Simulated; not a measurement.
## Computed properties of In2HgTe4

In2HgTe4:
```
In2HgTe4
1.0
   -3.11621     3.11621     6.19948
    3.11621    -3.11621     6.19948
    3.11621     3.11621    -6.19948
In Hg Te
2 1 4
Direct
  0.25000   0.75000   0.50000
  0.50000   0.50000   0.00000
  0.00000   0.00000   0.00000
  0.85852   0.36147   0.94043
  0.63853   0.57896   0.49705
  0.42104   0.91809   0.05957
  0.08191   0.14148   0.50295
```

Space group I-4 (No. 82); conventional cell a = b = 6.232 Å, c = 12.399 Å, α = β = γ = 90.00°.

Method: DFT-PBEsol with PAW potentials. Structure relaxed to zero pressure with the same functional. Other levels are named where they apply.

### Cell and energy

```yaml
volume_per_atom: 34.40 Å³
density: 6.49 g/cm³
Formation energy from the elements (no fitted shifts): -0.26 eV/atom
```

### Electronic structure

```yaml
band_gap: 0.50 eV (direct)
valence_band_maximum: at Γ
conduction_band_minimum: at Γ
electron_effective_mass: 0.047, 0.047, 0.096 mₑ (principal values)
Hole effective mass, band 1 of 2 at the edge: 0.47 along x, 0.44 along z (mₑ)
Hole effective mass, band 2 of 2 at the edge: 0.047 along x, 0.44 along z (mₑ)
```

### Mechanics

```yaml
Bulk modulus (Birch–Murnaghan fit): 26.5 GPa
Pressure derivative B′: 6.4
```

Measured values beside these (the calculation is for a static lattice, so differences also hold thermal and zero-point effects unless the basis says static lattice):

| quantity | measured | PBEsol | basis and source |
|---|---|---|---|
| gap (eV) | 0.86 | 0.50 (no spin–orbit coupling) | temperature not stated; as given in Sangtae Kim, Miso Lee, Changho Hong et al., Scientific Data (2020), doi:10.1038/s41597-020-00723-8 |

The workflow started from a Materials Project entry (that database holds measured and hypothetical structures alike); the Crystallography Open Database files this formula in space group No. 82, but the cells were not matched. Whether it is the stable phase at ambient conditions was not checked. Symmetry was held in the PBEsol relaxation; whether a distortion lowers the energy is not shown. The references are the lowest solids computed at this level, not always the standard phases. Scalar-relativistic: spin–orbit coupling is off unless named, which matters more the heavier the elements.

Potentials: the later of the program's two PAW sets.
